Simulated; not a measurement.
# C2H7B: one molecule under many settings, part 2 of 2

Gaussian basis; the settings change from run to run.

### Step 7. wB97X/STO-3G

Options: multiplicity 3.

File in.yaml:

```yaml
crystal:
  periodic: [false, false, false]
  atoms:
    - {symbol: B, position_ang: [-0.923210, 0.854798, -0.729486]}
    - {symbol: C, position_ang: [0.421651, 0.293702, -0.198976]}
    - {symbol: C, position_ang: [0.384679, -0.913562, 0.727584]}
    - {symbol: H, position_ang: [-1.979572, 0.366607, -0.436251]}
    - {symbol: H, position_ang: [-0.919642, 1.807106, -1.458273]}
    - {symbol: H, position_ang: [0.950743, 1.138143, 0.271351]}
    - {symbol: H, position_ang: [1.046765, 0.094146, -1.084459]}
    - {symbol: H, position_ang: [1.384300, -1.226748, 1.039260]}
    - {symbol: H, position_ang: [-0.190330, -0.697610, 1.631363]}
    - {symbol: H, position_ang: [-0.092286, -1.767782, 0.240887]}
basis:
  gaussian: {orbitals: STO-3G}
magnetization: {spin_polarized: true, initial_magnetization: 2}
hamiltonian: {xc: {name: wB97X}}
output: {forces: true}
```

Run with:

```
$ dft run in.yaml --threads 2 --pin off --events-out ev --progress --plain --max-ram 32768MiB --backend cpu
```

Standard output, cut to the lines that bear on the results:

```text
Functional definition: wB97X
  name "wB97X"
  cite "Chai & Head-Gordon, J. Chem. Phys. 128, 084106 (2008) doi:10.1063/1.2834918"
  cite "Becke, J. Chem. Phys. 107, 8554 (1997) doi:10.1063/1.475007"
[...]
  # The coefficients of nought are those of the uniform gas.
[...]
      + exact_x_lr(omega)
[...]
      + integral(e_c_pw_opposite_spin*poly(b97_u_opposite, 1, cos1, cos2, cos3, cos4))
299 factors; integrals over basis functions are off by at most 8.6e-5 eV
129 factors; integrals over basis functions are off by at most 2.3e-6 eV
[...]
mean field -2822.86341402 eV, -103.7383170598 hartree, gradient 1.6e-5 eV, S^2 2.002561; 2 other end points of the search recorded, 0 dependent functions left out
[...]
reference -2822.86339663 eV, -103.7383164206 hartree; 13, 11 occupied and 9, 11 virtual orbitals, 299 factors
Total energy: -2822.86339663 eV, -103.7383164206 hartree
Atom 0 at    -0.923210     0.854798    -0.729486 Å, force     0.603384     3.338151    -2.493985 eV/Å
Atom 1 at     0.421651     0.293702    -0.198976 Å, force     1.081323    -1.578295     1.255850 eV/Å
Atom 2 at     0.384679    -0.913562     0.727584 Å, force     0.237966    -0.482968     0.391842 eV/Å
Atom 3 at    -1.979572     0.366607    -0.436251 Å, force    -0.304328    -0.628948     0.459392 eV/Å
Atom 4 at    -0.919642     1.807106    -1.458273 Å, force    -1.245106    -0.546334     0.321674 eV/Å
Atom 5 at     0.950743     1.138143     0.271351 Å, force    -0.348153     0.494907     0.735627 eV/Å
Atom 6 at     1.046765     0.094146    -1.084459 Å, force    -0.235108    -0.605684    -0.677560 eV/Å
Atom 7 at     1.384300    -1.226748     1.039260 Å, force     0.313083    -0.046781     0.057759 eV/Å
Atom 8 at    -0.190330    -0.697610     1.631363 Å, force    -0.067201     0.191954     0.187536 eV/Å
Atom 9 at    -0.092286    -1.767782     0.240887 Å, force    -0.035860    -0.136004    -0.238135 eV/Å
Dipole moment:     0.125096    -0.195971     0.159057 e Å
```

Wall time 4.4 s (2 threads, shared host).

Largest force 4.210 eV/Å, dipole 1.35 D, ⟨S²⟩ 2.003.

### Step 8. CCSD(T)/cc-pVTZ-DK

Options: charge +1, multiplicity 2, 2 DIIS vectors.

Changes to in.yaml since step 7:

```diff
@@ -14,5 +14,6 @@
 basis:
-  gaussian: {orbitals: STO-3G}
-magnetization: {spin_polarized: true, initial_magnetization: 2}
-hamiltonian: {xc: {name: wB97X}}
-output: {forces: true}
+  gaussian: {orbitals: cc-pVTZ-DK}
+total_charge: 1
+magnetization: {spin_polarized: true, initial_magnetization: 1}
+hamiltonian: {xc: {name: HF}}
+correlation: {method: ccsd_t, diis_vectors: 2}
```

Run with:

```
$ dft run in.yaml --threads 2 --pin off --events-out ev --progress --plain --max-ram 32768MiB --backend cuda --devices 0, --max-vram 18GiB
```

Standard output, cut to the lines that bear on the results:

```text
Functional definition: HF
  name "HF"
  cite "Fock, Z. Phys. 61, 126 (1930) doi:10.1007/BF01340294"
  parent pbe
[...]
1043 factors; integrals over basis functions are off by at most 8.5e-4 eV
[...]
mean field -2834.19426401 eV, -104.1547181163 hartree, gradient 9.2e-6 eV, S^2 0.760847; 10 other end points of the search recorded, 0 dependent functions left out
determinant -2834.19426401 eV, -104.1547181163 hartree, with singles and doubles -2847.34745378 eV, -104.6380889250 hartree
determinant -2833.48819664 eV, -104.1287706192 hartree, with singles and doubles -2846.86446501 eV, -104.6203394152 hartree
determinant -2832.72307721 eV, -104.1006529987 hartree, with singles and doubles -2846.13482505 eV, -104.5935256413 hartree
determinant -2834.19426401 eV, -104.1547181163 hartree, with singles and doubles -2847.11514772 eV, -104.6295518348 hartree
determinant -2833.48819664 eV, -104.1287706192 hartree, with singles and doubles -2846.65465251 eV, -104.6126289478 hartree
3 core orbitals not correlated: weight in the atoms' cores, before any rotation towards them, 1.000 or more for the frozen orbitals, at most 0.000 for the correlated occupied ones
reference -2834.19426401 eV, -104.1547181163 hartree; 9, 8 occupied and 176, 177 virtual orbitals, 1043 factors
second order -11.63993547 eV of doubles, -0.00000000 eV of singles
cycle   1  -12.92088421 eV  change   -5.0e-7 eV  update   3.3e-6
perturbative correction -0.47647012 eV, -0.0175099541 hartree
Total energy: -2847.59161834 eV, -104.6470618072 hartree
Relativity: scalar
```

Wall time 31 s (1 × H100 (card shared with other runs) with 2 threads, shared host); peak host memory 1 GiB.

⟨S²⟩ 0.761, T1 0.028.

### Step 9. B3LYP/def2-TZVP

This run has D4 dispersion.

Changes to in.yaml since step 8:

```diff
@@ -14,6 +14,4 @@
 basis:
-  gaussian: {orbitals: cc-pVTZ-DK}
-total_charge: 1
-magnetization: {spin_polarized: true, initial_magnetization: 1}
-hamiltonian: {xc: {name: HF}}
-correlation: {method: ccsd_t, diis_vectors: 2}
+  gaussian: {orbitals: def2-TZVP}
+hamiltonian: {xc: {name: B3LYP}, dispersion: d4}
+output: {forces: true}
```

Run with:

```
$ dft run in.yaml --threads 2 --pin off --events-out ev --progress --plain --max-ram 32768MiB --backend cpu
```

Standard output, cut to the lines that bear on the results:

```text
Functional definition: B3LYP
  name "B3LYP"
  cite "Stephens, Devlin, Chabalowski & Frisch, J. Phys. Chem. 98, 11623 (1994) doi:10.1021/j100096a001"
  cite "Becke, Phys. Rev. A 38, 3098 (1988) doi:10.1103/PhysRevA.38.3098"
  cite "Lee, Yang & Parr, Phys. Rev. B 37, 785 (1988) doi:10.1103/PhysRevB.37.785"
  cite "Vosko, Wilk & Nusair, Can. J. Phys. 58, 1200 (1980) doi:10.1139/p80-159"
[...]
837 factors; their error is unknown
[...]
mean field -2865.34606630 eV, -105.2995257353 hartree, gradient 4.3e-5 eV, S^2 0.000000; 0 other end points of the search recorded, 0 dependent functions left out
[...]
reference -2865.34632881 eV, -105.2995353822 hartree; 12, 12 occupied and 123, 123 virtual orbitals, 837 factors
Total energy: -2865.54689476 eV, -105.3069060449 hartree
Atom 0 at    -0.923210     0.854798    -0.729486 Å, force    -0.137070     0.060772    -0.056615 eV/Å
Atom 1 at     0.421651     0.293702    -0.198976 Å, force     0.053154     0.167260    -0.125394 eV/Å
Atom 2 at     0.384679    -0.913562     0.727584 Å, force     0.000944    -0.165548     0.127950 eV/Å
Atom 3 at    -1.979572     0.366607    -0.436251 Å, force     0.085074     0.043810    -0.027269 eV/Å
Atom 4 at    -0.919642     1.807106    -1.458273 Å, force    -0.007657    -0.079365     0.060316 eV/Å
Atom 5 at     0.950743     1.138143     0.271351 Å, force     0.001004    -0.016582     0.007788 eV/Å
Atom 6 at     1.046765     0.094146    -1.084459 Å, force     0.000305    -0.011817     0.014477 eV/Å
Atom 7 at     1.384300    -1.226748     1.039260 Å, force    -0.020846     0.001314    -0.002670 eV/Å
Atom 8 at    -0.190330    -0.697610     1.631363 Å, force     0.013354    -0.009591    -0.012094 eV/Å
Atom 9 at    -0.092286    -1.767782     0.240887 Å, force     0.011737     0.009746     0.013510 eV/Å
Dipole moment:     0.134651    -0.032757     0.034923 e Å
```

Run time: 2.2 s. Hardware: 2 threads, shared host.

Largest force 0.216 eV/Å, dipole 0.69 D.

### Step 10. wB97X/6-31++G**

Options: a point charge of 1.00 e beside it, high accuracy.

Changes to in.yaml since step 9:

```diff
@@ -14,4 +14,5 @@
 basis:
-  gaussian: {orbitals: def2-TZVP}
-hamiltonian: {xc: {name: B3LYP}, dispersion: d4}
+  gaussian: {orbitals: "6-31++G**", point_charges: [{charge: 1.00, position_ang: [5.393, -0.011, 0.322]}]}
+hamiltonian: {xc: {name: wB97X}}
+accuracy: high
 output: {forces: true}
```

Launched as before.

Standard output, cut to the lines that bear on the results:

```text
Functional definition: wB97X
  name "wB97X"
  cite "Chai & Head-Gordon, J. Chem. Phys. 128, 084106 (2008) doi:10.1063/1.2834918"
  cite "Becke, J. Chem. Phys. 107, 8554 (1997) doi:10.1063/1.475007"
[...]
  # The coefficients of nought are those of the uniform gas.
[...]
      + exact_x_lr(omega)
[...]
      + integral(e_c_pw_opposite_spin*poly(b97_u_opposite, 1, cos1, cos2, cos3, cos4))
2239 factors; integrals over basis functions are off by at most 3.2e-9 eV
436 factors; integrals over basis functions are off by at most 2.0e-9 eV
[...]
mean field -2863.48875586 eV, -105.2312708356 hartree, gradient 3.0e-8 eV, S^2 0.000000; 0 other end points of the search recorded, 0 dependent functions left out
[...]
reference -2863.48874922 eV, -105.2312705914 hartree; 12, 12 occupied and 87, 87 virtual orbitals, 2239 factors
Total energy: -2863.48874922 eV, -105.2312705914 hartree
Atom 0 at    -0.923210     0.854798    -0.729486 Å, force    -0.475090     0.186131    -0.176721 eV/Å
Atom 1 at     0.421651     0.293702    -0.198976 Å, force     0.551594     0.010462     0.030536 eV/Å
Atom 2 at     0.384679    -0.913562     0.727584 Å, force    -0.130588    -0.052260     0.030351 eV/Å
Atom 3 at    -1.979572     0.366607    -0.436251 Å, force     0.034098    -0.027145     0.023316 eV/Å
Atom 4 at    -0.919642     1.807106    -1.458273 Å, force     0.033978     0.010496    -0.006045 eV/Å
Atom 5 at     0.950743     1.138143     0.271351 Å, force    -0.058388     0.101140     0.096099 eV/Å
Atom 6 at     1.046765     0.094146    -1.084459 Å, force    -0.042857    -0.069814    -0.127052 eV/Å
Atom 7 at     1.384300    -1.226748     1.039260 Å, force     0.142051    -0.099396     0.088045 eV/Å
Atom 8 at    -0.190330    -0.697610     1.631363 Å, force    -0.014400    -0.002745     0.053879 eV/Å
Atom 9 at    -0.092286    -1.767782     0.240887 Å, force    -0.011152    -0.054431    -0.012736 eV/Å
Dipole moment:    -0.071882    -0.018511     0.011241 e Å
```

Wall time 14 s (2 threads, shared host); peak memory 0.54 GiB.

Largest force 0.553 eV/Å, dipole 0.36 D.

### Step 11. The runs in one table

```csv
level,charge,multiplicity,geometry,functions,energy (eV),time
wB97M-V/pcseg-2,0,1,relaxed,188,-2862.868,8.5 s
PBE0/aug-cc-pVDZ,1,2,relaxed,132,-2850.255,11 s
B97/def2-TZVPP,0,1,relaxed,191,-2864.162,4.9 s
B97/6-31G,0,1,scaled,41,-2861.937,1.4 s
BHLYP/cc-pVDZ,0,1,scaled,77,-2854.389,0.81 s
wB97X/STO-3G,0,3,relaxed,22,-2822.863,4.4 s
CCSD(T)/cc-pVTZ-DK,1,2,relaxed,188,-2847.592,31 s
B3LYP/def2-TZVP,0,1,relaxed,135,-2865.547,2.2 s
wB97X/6-31++G**,0,1,"relaxed, point charge",99,-2863.489,14 s
```

### Step 12. Outcome

This closing draws on all 2 parts.

| quantity | value |
| --- | --- |
| runs | 9 |
| quickest | BHLYP/cc-pVDZ, 0.81 s |
| slowest | CCSD(T)/cc-pVTZ-DK, 31 s |
| spread of total energies, same state and geometry | 2.7 eV |
| dipole, same state and geometry | 0.69 to 0.69 D |

**Reading.** Run time spans a factor of 38, from BHLYP/cc-pVDZ to CCSD(T)/cc-pVTZ-DK. The jobs differ in tasks and options as well as level. The totals spread over 3 eV; they can't be compared across methods or bases. At the PBE0-D4/def2-TZVP geometry and in the same state, runs without warnings or point charges leave forces up to 0.28 eV/Å (B97/def2-TZVPP), against 1.9 eV/Å where the atoms were moved.

Hardware used for the timed runs behind this: 2 threads (processor not recorded), plus one NVIDIA H100 GPU for one of the runs. Some GPUs were shared, and the program was a development build.
